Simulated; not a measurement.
**The cluster SiS2− (doublet): one molecule under many settings**

How do the results and run time of the cluster SiS2− (doublet) respond when the settings are drawn wide?

Program: an electronic-structure code, Gaussian basis. Level of theory: the settings change from run to run. These are calculated values, not measurements.

## (1) The relaxed structure

An earlier PBE-D4 in a triple-zeta def2 set relaxation fixed the geometry.

3 atoms, charge -1, spin multiplicity 2.

Atoms are counted from 1 here; the program's logs count them from 0.

Bond lengths: Si1–S2 2.030 Å, Si1–S3 2.030 Å. Angles: S2–Si1–S3 133.6°.

Geometry (Å):

```
Si    0.4234    0.1901   -0.2618
S     0.1757    1.0266    1.5718
S    -0.5990   -1.2167   -1.3100
```

## (2) BCCD(T)/def2-SVPD

Set apart from the defaults: restricted open-shell orbitals, the search for lower states set to off.

in.yaml

```yaml
crystal:
  periodic: [false, false, false]
  atoms:
    - {symbol: Si, position_ang: [0.423372, 0.190096, -0.261797]}
    - {symbol: S, position_ang: [0.175677, 1.026554, 1.571755]}
    - {symbol: S, position_ang: [-0.599039, -1.216660, -1.309958]}
basis:
  gaussian: {orbitals: def2-SVPD}
total_charge: -1
magnetization: {spin_polarized: false, initial_magnetization: 1}
hamiltonian: {xc: {name: HF}}
correlation: {method: bccd_t}
scf: {lower_state_search: off}
```

The run is started by

```console
$ dft run in.yaml --threads 4 --pin off --events-out ev --progress --plain --max-ram 3916MiB
```

What it wrote (excerpt; [...] marks lines left out):

```text
Functional definition: HF
  name "HF"
  cite "Fock, Z. Phys. 61, 126 (1930) doi:10.1007/BF01340294"
  parent pbe
[...]
720 factors; integrals over basis functions are off by at most 6.0e-4 eV
[...]
mean field -29490.62377177 eV, -1083.7604341499 hartree, gradient 2.7e-6 eV, S^2 0.750000; 0 other end points of the search recorded, 0 dependent functions left out
15 core orbitals not correlated: weight in the atoms' cores, before any rotation towards them, 1.000 or more for the frozen orbitals, at most 0.000 for the correlated occupied ones
reference -29490.62377177 eV, -1083.7604341499 hartree; 9, 8 occupied and 54, 55 virtual orbitals, 720 factors
second order -9.71971268 eV of doubles, -0.05182772 eV of singles
cycle   1  -10.13161657 eV  change   -3.6e-1 eV  update   1.1e-1
[...]
cycle  12  -10.46789260 eV  change   -4.6e-6 eV  update   1.6e-5
perturbative correction -0.57639082 eV, -0.0211819721 hartree
Total energy: -29501.66805520 eV, -1084.1663040799 hartree
Checks for a lower state left out: stability, starts, cluster_reference, orbital_swaps, neighbouring_geometries, increment
```

Wall time 1.7 s (4 threads of Arm Neoverse V1, shared host).

## (3) LC-wPBE/pcseg-2

Options: relativity set to scalar, the search for lower states set to light.

in.yaml

```yaml
crystal:
  periodic: [false, false, false]
  atoms:
    - {symbol: Si, position_ang: [0.423372, 0.190096, -0.261797]}
    - {symbol: S, position_ang: [0.175677, 1.026554, 1.571755]}
    - {symbol: S, position_ang: [-0.599039, -1.216660, -1.309958]}
basis:
  gaussian: {orbitals: pcseg-2}
total_charge: -1
magnetization: {spin_polarized: true, initial_magnetization: 1}
hamiltonian: {xc: {name: LC-wPBE}, pseudopotentials: {relativity: scalar}}
scf: {lower_state_search: light}
```

Same command.

What it wrote (excerpt; [...] marks lines left out):

```text
Functional definition: LC-wPBE
  name "LC-wPBE"
  cite "Vydrov & Scuseria, J. Chem. Phys. 125, 234109 (2006) doi:10.1063/1.2409292"
  cite "Heyd & Scuseria, J. Chem. Phys. 120, 7274 (2004) doi:10.1063/1.1668634"
  cite "Ernzerhof & Perdew, J. Chem. Phys. 109, 3313 (1998) doi:10.1063/1.476928"
  cite "Perdew, Burke & Ernzerhof, Phys. Rev. Lett. 77, 3865 (1996) doi:10.1103/PhysRevLett.77.3865"
  parent pbe
[...]
758 factors; their error is unknown
164 factors; integrals over basis functions are off by at most 2.7e-4 eV
[...]
mean field -29611.41175416 eV, -1088.1993106295 hartree, gradient 2.5e-5 eV, S^2 0.760605; 0 other end points of the search recorded, 0 dependent functions left out
reference -29611.41175416 eV, -1088.1993106296 hartree; 24, 23 occupied and 78, 79 virtual orbitals, 758 factors
Total energy: -29611.41175416 eV, -1088.1993106296 hartree
Relativity: scalar
```

Wall time 1.7 s (4 threads of Arm Neoverse V1, shared host).

⟨S²⟩ 0.761.

## (4) PBE0-DH/STO-3G

This run has atoms shaken by 0.15 Å, a point charge of 0.50 e beside it.

in.yaml

```yaml
crystal:
  periodic: [false, false, false]
  atoms:
    - {symbol: Si, position_ang: [0.425631, 0.218911, -0.329293]}
    - {symbol: S, position_ang: [0.212907, 1.019990, 1.696845]}
    - {symbol: S, position_ang: [-0.669923, -1.121332, -1.478122]}
basis:
  gaussian: {orbitals: STO-3G, point_charges: [{charge: 0.50, position_ang: [3.310, -0.329, 0.555]}]}
total_charge: -1
magnetization: {spin_polarized: true, initial_magnetization: 1}
hamiltonian: {xc: {name: PBE0-DH}}
output: {forces: true}
```

Launched as before.

What it wrote (excerpt; [...] marks lines left out):

```text
Functional definition: PBE0-DH
  name "PBE0-DH"
  cite "Brémond & Adamo, J. Chem. Phys. 135, 024106 (2011) doi:10.1063/1.3604569"
  cite "Perdew, Burke & Ernzerhof, Phys. Rev. Lett. 77, 3865 (1996) doi:10.1103/PhysRevLett.77.3865"
[...]
283 factors; integrals over basis functions are off by at most 6.6e-6 eV
[...]
mean field -29201.58113995 eV, -1073.1383133506 hartree, gradient 9.8e-6 eV, S^2 0.762738; 2 other end points of the search recorded, 0 dependent functions left out
15 core orbitals not correlated: weight in the atoms' cores, before any rotation towards them, 0.999 or more for the frozen orbitals, at most 0.000 for the correlated occupied ones
reference -29201.58114673 eV, -1073.1383135997 hartree; 9, 8 occupied and 3, 4 virtual orbitals, 283 factors
second order -4.40230654 eV of doubles, -0.00000000 eV of singles
[...]
Total energy: -29202.13143505 eV, -1073.1585363223 hartree
Atom 0 at     0.425631     0.218911    -0.329293 Å, force    -0.901381    -0.264526     1.644943 eV/Å
Atom 1 at     0.212907     1.019990     1.696845 Å, force     0.117446    -1.780035    -3.666742 eV/Å
Atom 2 at    -0.669923    -1.121332    -1.478122 Å, force     1.226414     1.905337     2.053778 eV/Å
Dipole moment:    -0.038601    -0.021030    -0.144721 e Å
```

Run time: 1.1 s. Hardware: 4 threads of Arm Neoverse V1, shared host.

Largest force 4.078 eV/Å, ⟨S²⟩ 0.763.

## (5) BHLYP/pcseg-2

in.yaml

```yaml
crystal:
  periodic: [false, false, false]
  atoms:
    - {symbol: Si, position_ang: [0.423372, 0.190096, -0.261797]}
    - {symbol: S, position_ang: [0.175677, 1.026554, 1.571755]}
    - {symbol: S, position_ang: [-0.599039, -1.216660, -1.309958]}
basis:
  gaussian: {orbitals: pcseg-2}
total_charge: -1
magnetization: {spin_polarized: true, initial_magnetization: 1}
hamiltonian: {xc: {name: BHLYP}}
scf: {omitted_lower_state_checks: [starts]}
output: {forces: true}
```

Launched as before.

What it wrote (excerpt; [...] marks lines left out):

```text
Functional definition: BHLYP
  name "BHLYP"
  cite "Becke, J. Chem. Phys. 98, 1372 (1993) doi:10.1063/1.464304"
  cite "Becke, Phys. Rev. A 38, 3098 (1988) doi:10.1103/PhysRevA.38.3098"
  cite "Lee, Yang & Parr, Phys. Rev. B 37, 785 (1988) doi:10.1103/PhysRevB.37.785"
[...]
668 factors; integrals over basis functions are off by at most 3.1e-4 eV
[...]
mean field -29552.23650827 eV, -1086.0246604537 hartree, gradient 1.8e-5 eV, S^2 0.758770; 0 other end points of the search recorded, 0 dependent functions left out
[...]
reference -29552.23664256 eV, -1086.0246653885 hartree; 24, 23 occupied and 78, 79 virtual orbitals, 668 factors
Total energy: -29552.23664256 eV, -1086.0246653885 hartree
Atom 0 at     0.423372     0.190096    -0.261797 Å, force    -0.385725    -0.173197     0.238519 eV/Å
Atom 1 at     0.175677     1.026554     1.571755 Å, force     0.072837    -0.260939    -0.565718 eV/Å
Atom 2 at    -0.599039    -1.216660    -1.309958 Å, force     0.312888     0.434135     0.327199 eV/Å
Dipole moment:     0.174130     0.078187    -0.107676 e Å
Checks for a lower state left out: starts
```

It took 2 s on 4 threads of Arm Neoverse V1, shared host.

Largest force 0.627 eV/Å, ⟨S²⟩ 0.759.

## (6) The runs in one table

```
            level  charge  multiplicity              geometry  functions  energy (eV)   time
BCCD(T)/def2-SVPD      -1             2               relaxed         78   -29501.668  1.7 s
  LC-wPBE/pcseg-2      -1             2               relaxed        102   -29611.412  1.7 s
   PBE0-DH/STO-3G      -1             2  shaken, point charge         27   -29202.131  1.1 s
    BHLYP/pcseg-2      -1             2               relaxed        102   -29552.237    2 s
```

## (7) Results

```
                                         quantity                  value
                                             runs                      4
                                         quickest  PBE0-DH/STO-3G, 1.1 s
                                          slowest     BHLYP/pcseg-2, 2 s
spread of total energies, same state and geometry               109.7 eV
```

What this shows: The times lie within a factor of two. The totals spread over 110 eV; they can't be compared across methods or bases. Some of these runs are scalar-relativistic and others not, which shifts the totals of all-electron atoms past neon by eV; core potentials, where a basis has them, take the core out of the total altogether. At the PBE-D4/def2-TZVPD geometry and in the same state, runs without warnings or point charges leave forces up to 0.63 eV/Å (BHLYP/pcseg-2).
